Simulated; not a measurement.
# C4H4F2: a spread of methods and bases

Aim: run C4H4F2 under a spread of inputs, and see what each costs and gives.

Computed with an electronic-structure code, Gaussian basis. Level: the settings change from run to run.

### 1 The molecule

The geometry comes from an earlier relaxation with PBE0-D4 in a triple-zeta def2 set; it is a stationary point, not always the lowest conformer.

SMILES `CC#CC(F)F`, 10 atoms, charge 0, spin multiplicity 1.

Atoms are counted from 1 here; the program's logs count them from 0.

Bond lengths: C1–C2 1.447 Å, C1–H7 1.092 Å, C1–H8 1.092 Å, C1–H9 1.092 Å, C2–C3 1.200 Å, C3–C4 1.453 Å, C4–F5 1.358 Å, C4–F6 1.358 Å, C4–H10 1.095 Å. Angles: C2–C1–H7 110.9°, C2–C1–H8 110.6°, C2–C1–H9 110.6°, H7–C1–H8 108.3°, H7–C1–H9 108.2°, H8–C1–H9 108.1°, C1–C2–C3 179.2°, C2–C3–C4 177.8°, C3–C4–F5 110.9°, C3–C4–F6 110.8°, C3–C4–H10 112.3°, F5–C4–F6 107.2°, F5–C4–H10 107.7°, F6–C4–H10 107.7°.

### 2 rPW86-PBE/6-31G*

Set apart from the defaults: a point charge of 2.00 e beside it, D3(BJ) dispersion, high accuracy, the search for lower states set to light.

File in.yaml:

```yaml
crystal:
  periodic: [false, false, false]
  atoms:
    - {symbol: C, position_ang: [-0.480968, -1.612922, 1.213195]}
    - {symbol: C, position_ang: [-0.127464, -0.495183, 0.364999]}
    - {symbol: C, position_ang: [0.150277, 0.437802, -0.337304]}
    - {symbol: C, position_ang: [0.540266, 1.549058, -1.189064]}
    - {symbol: F, position_ang: [-0.180857, 1.552292, -2.340141]}
    - {symbol: F, position_ang: [0.312119, 2.736064, -0.569346]}
    - {symbol: H, position_ang: [0.333773, -2.338879, 1.261649]}
    - {symbol: H, position_ang: [-1.369298, -2.120541, 0.830473]}
    - {symbol: H, position_ang: [-0.695305, -1.271580, 2.228548]}
    - {symbol: H, position_ang: [1.600455, 1.512689, -1.459907]}
basis:
  gaussian: {orbitals: "6-31G*", point_charges: [{charge: 2.00, position_ang: [4.846, -0.545, 0.123]}]}
hamiltonian: {xc: {name: rPW86-PBE}, dispersion: d3bj}
accuracy: high
scf: {lower_state_search: light}
output: {forces: true}
```

Started as:

```sh
$ dft run in.yaml --threads 4 --pin off --events-out ev --progress --plain --max-ram 10444MiB
```

Standard output:

```text
Functional definition: rPW86-PBE
  name "rPW86-PBE"
  cite "Murray, Lee & Langreth, J. Chem. Theory Comput. 5, 2754 (2009) doi:10.1021/ct900365q"
  cite "Perdew, Burke & Ernzerhof, Phys. Rev. Lett. 77, 3865 (1996) doi:10.1103/PhysRevLett.77.3865"
  parent pbe
  exchange = rpw86_x
  correlation = pbe_c
2174 factors; integrals over basis functions are off by at most 2.5e-8 eV
mean field evaluation 1: about -9655.7496 eV, gradient 5.5e1 eV
mean field evaluation 2: about -9652.6587 eV, gradient 6.5e1 eV
mean field evaluation 4: about -9662.7030 eV, gradient 7.3e0 eV
mean field evaluation 8: about -9662.8155 eV, gradient 1.9e-1 eV
mean field evaluation 16: about -9662.8155 eV, gradient 2.7e-5 eV
mean field -9662.81553725 eV, -355.1019213024 hartree, gradient 3.4e-8 eV, S^2 0.000000; 0 other end points of the search recorded, 0 dependent functions left out
the calculation of the forces begins
reference -9662.81554671 eV, -355.1019216499 hartree; 23, 23 occupied and 75, 75 virtual orbitals, 2174 factors
Total energy: -9662.97398621 eV, -355.1077441944 hartree
Atom 0 at    -0.480968    -1.612922     1.213195 Å, force    -0.053784     0.062920     0.041442 eV/Å
Atom 1 at    -0.127464    -0.495183     0.364999 Å, force    -0.278696    -1.213746     0.891630 eV/Å
Atom 2 at     0.150277     0.437802    -0.337304 Å, force     0.623285     1.174477    -0.888316 eV/Å
Atom 3 at     0.540266     1.549058    -1.189064 Å, force    -0.541384    -0.117210    -0.025563 eV/Å
Atom 4 at    -0.180857     1.552292    -2.340141 Å, force    -0.227976    -0.196948    -0.716269 eV/Å
Atom 5 at     0.312119     2.736064    -0.569346 Å, force     0.100932     0.748689     0.592061 eV/Å
Atom 6 at     0.333773    -2.338879     1.261649 Å, force     0.162181    -0.358068     0.068326 eV/Å
Atom 7 at    -1.369298    -2.120541     0.830473 Å, force    -0.225227    -0.181409    -0.057916 eV/Å
Atom 8 at    -0.695305    -1.271580     2.228548 Å, force    -0.117261     0.029493     0.300260 eV/Å
Atom 9 at     1.600455     1.512689    -1.459907 Å, force     0.643764     0.005264    -0.190488 eV/Å
Dipole moment:    -0.186298    -0.458895     0.305697 e Å
```

It took 4.3 s on 4 threads of AMD EPYC 7B13, shared host.

Largest force 1.599 eV/Å, dipole 2.80 D.

### 3 SVWN5/def2-TZVP

Set apart from the defaults: atoms shaken by 0.03 Å, high accuracy.

File in.yaml:

```yaml
crystal:
  periodic: [false, false, false]
  atoms:
    - {symbol: C, position_ang: [-0.468445, -1.654643, 1.218621]}
    - {symbol: C, position_ang: [-0.109481, -0.506634, 0.386390]}
    - {symbol: C, position_ang: [0.134581, 0.402664, -0.369692]}
    - {symbol: C, position_ang: [0.536662, 1.512056, -1.187075]}
    - {symbol: F, position_ang: [-0.188579, 1.586246, -2.328932]}
    - {symbol: F, position_ang: [0.293508, 2.709390, -0.526341]}
    - {symbol: H, position_ang: [0.323919, -2.322309, 1.306243]}
    - {symbol: H, position_ang: [-1.427417, -2.168774, 0.865944]}
    - {symbol: H, position_ang: [-0.706500, -1.270972, 2.194924]}
    - {symbol: H, position_ang: [1.589397, 1.533803, -1.484669]}
basis:
  gaussian: {orbitals: def2-TZVP}
hamiltonian: {xc: {name: SVWN5}}
accuracy: high
```

The command is unchanged.

Standard output:

```text
Functional definition: SVWN5
  name "SVWN5"
  cite "Dirac, Proc. Camb. Phil. Soc. 26, 376 (1930) doi:10.1017/S0305004100016108"
  cite "Slater, Phys. Rev. 81, 385 (1951) doi:10.1103/PhysRev.81.385"
  cite "Vosko, Wilk & Nusair, Can. J. Phys. 58, 1200 (1980) doi:10.1139/p80-159"
  exchange = slater_x
  correlation = vwn5_c
3691 factors; integrals over basis functions are off by at most 4.4e-8 eV
mean field evaluation 1: about -9564.9320 eV, gradient 6.9e1 eV
mean field evaluation 2: about -9556.2952 eV, gradient 8.7e1 eV
mean field evaluation 4: about -9575.2158 eV, gradient 1.5e1 eV
mean field evaluation 8: about -9575.6888 eV, gradient 3.3e-1 eV
mean field evaluation 16: about -9575.6890 eV, gradient 6.2e-5 eV
mean field -9575.68901485 eV, -351.9000806605 hartree, gradient 3.5e-8 eV, S^2 0.000000; 0 other end points of the search recorded, 0 dependent functions left out
reference -9575.68901833 eV, -351.9000807886 hartree; 23, 23 occupied and 187, 187 virtual orbitals, 3691 factors
Total energy: -9575.68901833 eV, -351.9000807886 hartree
```

Wall time 4.6 s (4 threads of AMD EPYC 7B13, shared host); peak memory 0.99 GiB.

### 4 rPW86-PBE/def2-TZVPD

Set apart from the defaults: charge -1, multiplicity 2, D4 dispersion, high accuracy.

File in.yaml:

```yaml
crystal:
  periodic: [false, false, false]
  atoms:
    - {symbol: C, position_ang: [-0.480968, -1.612922, 1.213195]}
    - {symbol: C, position_ang: [-0.127464, -0.495183, 0.364999]}
    - {symbol: C, position_ang: [0.150277, 0.437802, -0.337304]}
    - {symbol: C, position_ang: [0.540266, 1.549058, -1.189064]}
    - {symbol: F, position_ang: [-0.180857, 1.552292, -2.340141]}
    - {symbol: F, position_ang: [0.312119, 2.736064, -0.569346]}
    - {symbol: H, position_ang: [0.333773, -2.338879, 1.261649]}
    - {symbol: H, position_ang: [-1.369298, -2.120541, 0.830473]}
    - {symbol: H, position_ang: [-0.695305, -1.271580, 2.228548]}
    - {symbol: H, position_ang: [1.600455, 1.512689, -1.459907]}
basis:
  gaussian: {orbitals: def2-TZVPD}
total_charge: -1
magnetization: {spin_polarized: true, initial_magnetization: 1}
hamiltonian: {xc: {name: rPW86-PBE}, dispersion: d4}
accuracy: high
output: {forces: true}
```

The command is unchanged.

Standard output:

```text
Functional definition: rPW86-PBE
  name "rPW86-PBE"
  cite "Murray, Lee & Langreth, J. Chem. Theory Comput. 5, 2754 (2009) doi:10.1021/ct900365q"
  cite "Perdew, Burke & Ernzerhof, Phys. Rev. Lett. 77, 3865 (1996) doi:10.1103/PhysRevLett.77.3865"
  parent pbe
  exchange = rpw86_x
  correlation = pbe_c
4238 factors; integrals over basis functions are off by at most 6.1e-9 eV
mean field evaluation 1: about -9652.0578 eV, gradient 5.2e1 eV
mean field evaluation 2: about -9504.4045 eV, gradient 1.4e2 eV
mean field evaluation 4: about -9665.6888 eV, gradient 1.3e1 eV
mean field evaluation 8: about -9666.6314 eV, gradient 4.7e-1 eV
mean field evaluation 16: about -9666.6224 eV, gradient 2.6e-3 eV
mean field evaluation 32: about -9666.6224 eV, gradient 3.6e-7 eV
mean field evaluation 64: about -9666.4390 eV, gradient 9.9e-2 eV
mean field -9666.62235226 eV, -355.2418191737 hartree, gradient 8.2e-8 eV, S^2 0.750419; 10 other end points of the search recorded, 0 dependent functions left out
the calculation of the forces begins
reference -9666.62236482 eV, -355.2418196350 hartree; 24, 23 occupied and 240, 241 virtual orbitals, 4238 factors
Total energy: -9666.82522503 eV, -355.2492746104 hartree
Atom 0 at    -0.480968    -1.612922     1.213195 Å, force     0.207646     0.105498    -0.129096 eV/Å
Atom 1 at    -0.127464    -0.495183     0.364999 Å, force     0.281559    -0.980673     0.586168 eV/Å
Atom 2 at     0.150277     0.437802    -0.337304 Å, force    -0.032036     1.192409    -0.789394 eV/Å
Atom 3 at     0.540266     1.549058    -1.189064 Å, force     0.512144    -1.659432     0.966987 eV/Å
Atom 4 at    -0.180857     1.552292    -2.340141 Å, force    -0.745531     0.076890    -1.499574 eV/Å
Atom 5 at     0.312119     2.736064    -0.569346 Å, force    -0.140124     1.528460     0.672062 eV/Å
Atom 6 at     0.333773    -2.338879     1.261649 Å, force     0.021390    -0.097988     0.051562 eV/Å
Atom 7 at    -1.369298    -2.120541     0.830473 Å, force    -0.398705    -0.289602    -0.126501 eV/Å
Atom 8 at    -0.695305    -1.271580     2.228548 Å, force    -0.081632     0.066135     0.411257 eV/Å
Atom 9 at     1.600455     1.512689    -1.459907 Å, force     0.375290     0.058303    -0.143471 eV/Å
Dipole moment:     0.228086     0.842588    -0.628956 e Å
```

Wall time 64 s (4 threads of AMD EPYC 7B13, shared host); peak memory 1.9 GiB.

Largest force 1.988 eV/Å, ⟨S²⟩ 0.750.

### 5 PBE-QIDH/STO-3G

Options: unrestricted orbitals, coordinates scaled by 1.05, the search for lower states set to light.

File in.yaml:

```yaml
crystal:
  periodic: [false, false, false]
  atoms:
    - {symbol: C, position_ang: [-0.505017, -1.693568, 1.273854]}
    - {symbol: C, position_ang: [-0.133837, -0.519942, 0.383249]}
    - {symbol: C, position_ang: [0.157791, 0.459693, -0.354169]}
    - {symbol: C, position_ang: [0.567279, 1.626511, -1.248518]}
    - {symbol: F, position_ang: [-0.189900, 1.629906, -2.457148]}
    - {symbol: F, position_ang: [0.327725, 2.872868, -0.597814]}
    - {symbol: H, position_ang: [0.350462, -2.455822, 1.324731]}
    - {symbol: H, position_ang: [-1.437762, -2.226568, 0.871996]}
    - {symbol: H, position_ang: [-0.730070, -1.335159, 2.339975]}
    - {symbol: H, position_ang: [1.680478, 1.588323, -1.532902]}
basis:
  gaussian: {orbitals: STO-3G}
magnetization: {spin_polarized: true, initial_magnetization: 0}
hamiltonian: {xc: {name: PBE-QIDH}}
scf: {lower_state_search: light}
output: {forces: true}
```

The command is unchanged.

Standard output:

```text
Functional definition: PBE-QIDH
  name "PBE-QIDH"
  cite "Brémond, Sancho-García, Pérez-Jiménez & Adamo, J. Chem. Phys. 141, 031101 (2014) doi:10.1063/1.4890314"
  cite "Perdew, Burke & Ernzerhof, Phys. Rev. Lett. 77, 3865 (1996) doi:10.1103/PhysRevLett.77.3865"
  parameter a = 3^(-1/3)
  parameter c = 1/3
  exchange = (1 - a)*pbe_x + a*exact_x
  correlation = (1 - c)*pbe_c + c*(mp2_os + mp2_ss)
485 factors; integrals over basis functions are off by at most 2.8e-5 eV
mean field evaluation 1: about -9489.6769 eV, gradient 2.3e1 eV
mean field evaluation 2: about -9489.7585 eV, gradient 2.3e1 eV
mean field evaluation 4: about -9493.6680 eV, gradient 2.5e0 eV
mean field evaluation 8: about -9493.7019 eV, gradient 9.7e-2 eV
mean field evaluation 16: about -9493.7020 eV, gradient 1.9e-5 eV
mean field -9493.70201580 eV, -348.8871140182 hartree, gradient 3.4e-6 eV, S^2 0.000000; 2 other end points of the search recorded, 0 dependent functions left out
6 core orbitals not correlated: weight in the atoms' cores, before any rotation towards them, 1.000 or more for the frozen orbitals, at most 0.000 for the correlated occupied ones
reference -9493.70202232 eV, -348.8871142578 hartree; 17, 17 occupied and 11, 11 virtual orbitals, 485 factors
second order -9.80203362 eV of doubles, -0.00000000 eV of singles
the calculation of the forces begins
Total energy: -9496.96936686 eV, -349.0071869550 hartree
Atom 0 at    -0.505017    -1.693568     1.273854 Å, force    -0.222866    -0.562627     0.453461 eV/Å
Atom 1 at    -0.133837    -0.519942     0.383249 Å, force     1.043219     3.649892    -2.738128 eV/Å
Atom 2 at     0.157791     0.459693    -0.354169 Å, force    -0.958629    -4.144528     3.044053 eV/Å
Atom 3 at     0.567279     1.626511    -1.248518 Å, force    -0.448955     1.084757    -0.599491 eV/Å
Atom 4 at    -0.189900     1.629906    -2.457148 Å, force     0.764282    -0.027681     1.351572 eV/Å
Atom 5 at     0.327725     2.872868    -0.597814 Å, force     0.199981    -1.383428    -0.677309 eV/Å
Atom 6 at     0.350462    -2.455822     1.324731 Å, force    -1.346486     1.259888    -0.118346 eV/Å
Atom 7 at    -1.437762    -2.226568     0.871996 Å, force     1.500643     0.879784     0.611399 eV/Å
Atom 8 at    -0.730070    -1.335159     2.339975 Å, force     0.373695    -0.538723    -1.724343 eV/Å
Atom 9 at     1.680478     1.588323    -1.532902 Å, force    -0.904884    -0.217336     0.397132 eV/Å
Dipole moment:     0.110240    -0.300825     0.171191 e Å
```

Run time: 1.9 s. Hardware: 4 threads of AMD EPYC 7B13, shared host.

Largest force 5.231 eV/Å, dipole 1.74 D, ⟨S²⟩ 0.000.

### 6 wB97X/6-31G*

This run has density fitting with def2-universal-jkfit, a point charge of -1.00 e beside it, relativity set to none.

File in.yaml:

```yaml
crystal:
  periodic: [false, false, false]
  atoms:
    - {symbol: C, position_ang: [-0.480968, -1.612922, 1.213195]}
    - {symbol: C, position_ang: [-0.127464, -0.495183, 0.364999]}
    - {symbol: C, position_ang: [0.150277, 0.437802, -0.337304]}
    - {symbol: C, position_ang: [0.540266, 1.549058, -1.189064]}
    - {symbol: F, position_ang: [-0.180857, 1.552292, -2.340141]}
    - {symbol: F, position_ang: [0.312119, 2.736064, -0.569346]}
    - {symbol: H, position_ang: [0.333773, -2.338879, 1.261649]}
    - {symbol: H, position_ang: [-1.369298, -2.120541, 0.830473]}
    - {symbol: H, position_ang: [-0.695305, -1.271580, 2.228548]}
    - {symbol: H, position_ang: [1.600455, 1.512689, -1.459907]}
basis:
  gaussian: {orbitals: "6-31G*", fitting: {mean_field: def2-universal-jkfit}, point_charges: [{charge: -1.00, position_ang: [5.235, 0.624, 0.874]}]}
hamiltonian: {xc: {name: wB97X}, pseudopotentials: {relativity: none}}
output: {forces: true}
```

Launched as before.

Standard output:

```text
Functional definition: wB97X
  name "wB97X"
  cite "Chai & Head-Gordon, J. Chem. Phys. 128, 084106 (2008) doi:10.1063/1.2834918"
  cite "Becke, J. Chem. Phys. 107, 8554 (1997) doi:10.1063/1.475007"
  parameter omega = 0.3/bohr
  parameter cx = 0.157706
  parameter cx1 = 0.726479
  parameter cx2 = 1.04760
  parameter cx3 = -5.70635
  parameter cx4 = 13.2794
  parameter css1 = -4.33879
  parameter css2 = 18.2308
  parameter css3 = -31.7430
  parameter css4 = 17.2901
  parameter cos1 = 2.37031
  parameter cos2 = -11.3995
  parameter cos3 = 6.58405
  parameter cos4 = -3.78132
  # The coefficients of nought are those of the uniform gas.
  exchange = spin_sum(e_x_unif_sr(omega)*poly(b97_u_x, 1 - cx, cx1, cx2, cx3, cx4)) + cx*exact_x_sr(omega)
      + exact_x_lr(omega)
  correlation = spin_sum(e_c_pw_same_spin*poly(b97_u_same, 1, css1, css2, css3, css4))
      + integral(e_c_pw_opposite_spin*poly(b97_u_opposite, 1, cos1, cos2, cos3, cos4))
526 factors; integrals over basis functions are off by at most 7.1e-2 eV
526 factors; integrals over basis functions are off by at most 3.2e-7 eV
mean field evaluation 1: about -9639.4327 eV, gradient 4.0e1 eV
mean field evaluation 2: about -9640.5983 eV, gradient 3.5e1 eV
mean field evaluation 4: about -9642.5100 eV, gradient 2.0e0 eV
mean field evaluation 8: about -9642.5191 eV, gradient 2.9e-2 eV
mean field evaluation 16: about -9642.5191 eV, gradient 1.7e-5 eV
mean field -9642.51914818 eV, -354.3560427612 hartree, gradient 1.7e-5 eV, S^2 0.000000; 0 other end points of the search recorded, 0 dependent functions left out
the calculation of the forces begins
reference -9642.51912967 eV, -354.3560420811 hartree; 23, 23 occupied and 75, 75 virtual orbitals, 526 factors
Total energy: -9642.51912967 eV, -354.3560420811 hartree
Atom 0 at    -0.480968    -1.612922     1.213195 Å, force    -0.074280    -0.311600     0.218396 eV/Å
Atom 1 at    -0.127464    -0.495183     0.364999 Å, force     0.008440     0.191815    -0.140144 eV/Å
Atom 2 at     0.150277     0.437802    -0.337304 Å, force    -0.138044    -0.057738     0.023418 eV/Å
Atom 3 at     0.540266     1.549058    -1.189064 Å, force     0.731503     0.204807    -0.032219 eV/Å
Atom 4 at    -0.180857     1.552292    -2.340141 Å, force    -0.336774    -0.063523    -0.346653 eV/Å
Atom 5 at     0.312119     2.736064    -0.569346 Å, force    -0.155594     0.175910     0.140397 eV/Å
Atom 6 at     0.333773    -2.338879     1.261649 Å, force     0.072364    -0.019596     0.020454 eV/Å
Atom 7 at    -1.369298    -2.120541     0.830473 Å, force    -0.086658    -0.063701    -0.017808 eV/Å
Atom 8 at    -0.695305    -1.271580     2.228548 Å, force     0.008070     0.005760     0.080615 eV/Å
Atom 9 at     1.600455     1.512689    -1.459907 Å, force     0.010548    -0.052321     0.084513 eV/Å
Dipole moment:     0.276771    -0.461614     0.288770 e Å
```

Run time: 2 s. Hardware: 4 threads of AMD EPYC 7B13, shared host.

Largest force 0.760 eV/Å, dipole 2.93 D.

### 7 wPBEh/cc-pVDZ

Options: charge -1, multiplicity 2, restricted open-shell orbitals, coordinates scaled by 0.96, high accuracy, the search for lower states set to off.

File in.yaml:

```yaml
crystal:
  periodic: [false, false, false]
  atoms:
    - {symbol: C, position_ang: [-0.461729, -1.548405, 1.164667]}
    - {symbol: C, position_ang: [-0.122365, -0.475375, 0.350399]}
    - {symbol: C, position_ang: [0.144266, 0.420290, -0.323812]}
    - {symbol: C, position_ang: [0.518655, 1.487095, -1.141502]}
    - {symbol: F, position_ang: [-0.173623, 1.490200, -2.246535]}
    - {symbol: F, position_ang: [0.299635, 2.626622, -0.546572]}
    - {symbol: H, position_ang: [0.320422, -2.245323, 1.211183]}
    - {symbol: H, position_ang: [-1.314526, -2.035719, 0.797254]}
    - {symbol: H, position_ang: [-0.667493, -1.220717, 2.139406]}
    - {symbol: H, position_ang: [1.536437, 1.452181, -1.401510]}
basis:
  gaussian: {orbitals: cc-pVDZ}
total_charge: -1
magnetization: {spin_polarized: false, initial_magnetization: 1}
hamiltonian: {xc: {name: wPBEh}}
accuracy: high
scf: {lower_state_search: off}
```

Launched as before.

Standard output:

```text
Functional definition: wPBEh
  name "wPBEh"
  cite "Heyd, Scuseria & Ernzerhof, J. Chem. Phys. 118, 8207 (2003) doi:10.1063/1.1564060"
  cite "Krukau, Vydrov, Izmaylov & Scuseria, J. Chem. Phys. 125, 224106 (2006) doi:10.1063/1.2404663"
  cite "Heyd & Scuseria, J. Chem. Phys. 120, 7274 (2004) doi:10.1063/1.1668634"
  cite "Ernzerhof & Perdew, J. Chem. Phys. 109, 3313 (1998) doi:10.1063/1.476928"
  cite "Perdew, Burke & Ernzerhof, Phys. Rev. Lett. 77, 3865 (1996) doi:10.1103/PhysRevLett.77.3865"
  parent pbe
  parameter a = 0.25
  parameter omega = 0.11/bohr
  exchange = wpbe_x - a*pbe_x_sr(omega) + a*exact_x_sr(omega)
  correlation = pbe_c
these checks for a lower state are left out or cut short: stability, starts, cluster_reference, orbital_swaps, neighbouring_geometries, increment
2373 factors; integrals over basis functions are off by at most 1.5e-8 eV
98 factors; integrals over basis functions are off by at most 1.1e-9 eV
mean field evaluation 1: about -9624.5199 eV, gradient 5.0e1 eV
mean field evaluation 2: about -9624.9566 eV, gradient 5.0e1 eV
mean field evaluation 4: about -9628.8902 eV, gradient 2.8e1 eV
mean field evaluation 8: about -9631.8994 eV, gradient 3.2e0 eV
mean field evaluation 16: about -9631.9712 eV, gradient 6.1e-2 eV
mean field evaluation 32: about -9631.9725 eV, gradient 1.7e-5 eV
mean field -9631.97253716 eV, -353.9684619550 hartree, gradient 3.5e-8 eV, S^2 0.750000; 0 other end points of the search recorded, 0 dependent functions left out
reference -9631.97254053 eV, -353.9684620790 hartree; 24, 23 occupied and 80, 81 virtual orbitals, 2373 factors
Total energy: -9631.97254053 eV, -353.9684620790 hartree
Checks for a lower state left out: stability, starts, cluster_reference, orbital_swaps, neighbouring_geometries, increment
```

Wall time 7 s (4 threads of AMD EPYC 7B13, shared host).

(Part 1 of 2 ends here.)
